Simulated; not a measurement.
In PBE (plane waves, PAW), YN in the rock salt structure (Fm-3m) relaxes to a = 4.906 Å. Y has 6 nearest neighbours from 2.45 Å (octahedral); N has 6 nearest neighbours from 2.45 Å (octahedral). Against the elements it lies at -1.69 eV/atom, with no fitted shifts.

The Kohn–Sham gap is 0.21 eV (indirect). The valence maximum lies at Γ and the conduction minimum at X (3 equivalent valleys). Gap from PBE with spin–orbit coupling: 0.19 eV. Electrons at the band edge weigh 0.11, 0.11, 1.3 mₑ (principal values).

An equation-of-state fit gives a bulk modulus of 159 GPa.

Measured, for comparison: a (Å) 4.877 [temperature not stated; as given in G. Soto, M.G. Moreno-Armenta, A. Reyes-Serrato, Computational Materials Science (2007), arXiv:cond-mat/0703568] against 4.906; ΔH_f (eV/atom) -1.55 [room temperature; 298 K; as given in Rico Friedrich, Stefano Curtarolo, The Journal of Chemical Physics (2024), arXiv:2310.18187] against -1.69. The calculation is for a static lattice.

Symmetry was held in the PBE relaxation. The run is not spin-polarised. The references are the lowest solids computed at this level, not always the standard phases (solids in place of the gases). Spin–orbit coupling is left out wherever it is not named.

Potentials: the earlier of the program's two PAW sets.
